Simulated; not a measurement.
In r²SCAN in a plane-wave PAW code, Sn in the diamond structure (Fd-3m) relaxes to a = 6.568 Å. Sn has 4 nearest neighbours from 2.84 Å (tetrahedral).

Electronic character: no gap, with almost no states at the Fermi level (zero-gap or semimetallic). Gap from r²SCAN with spin–orbit coupling: none (metallic).

The bulk modulus is 42.7 GPa. The relaxed-ion elastic constants in GPa are C11 = 66.3, C12 = 30.9, C44 = 31.2. The elastic constants imply a Debye temperature near 213 K. The highest mode at Γ lies at 187 cm⁻¹.

Measured, for comparison: gap (eV) 0.00 [temperature not stated; as given in arXiv:1807.05623] against 0.00 (0.00 with spin–orbit coupling); a (Å) 6.477 [static lattice; 0 K; as given in Daniel Mejia-Rodriguez, S. B. Trickey, Physical review. B. (2018), arXiv:1807.09216] against 6.568; B₀ (GPa) 42.8 [static lattice; 0 K; as given in Daniel Mejia-Rodriguez, S. B. Trickey, Physical review. B. (2018), arXiv:1807.09216] against 42.7. The calculation is for a static lattice.

This is a known low-temperature phase of the composition, computed here at zero pressure and temperature. The cell was relaxed with r²SCAN under the symmetry of its start; of distortions, only those at the zone centre were tested. As this level gives no gap, shear constants depend on the k-mesh and smearing (Fermi–Dirac, 0.1 eV here). As this level gives no gap, phonon frequencies hold no LO–TO term and depend on the k-mesh and smearing (Fermi–Dirac, 0.1 eV here). Spin–orbit coupling is left out wherever it is not named.

Potentials: the earlier of the program's two PAW sets. The files were generated under PBE; for other functionals the program regenerates the frozen cores, and for LDA and PBEsol the local potential too.
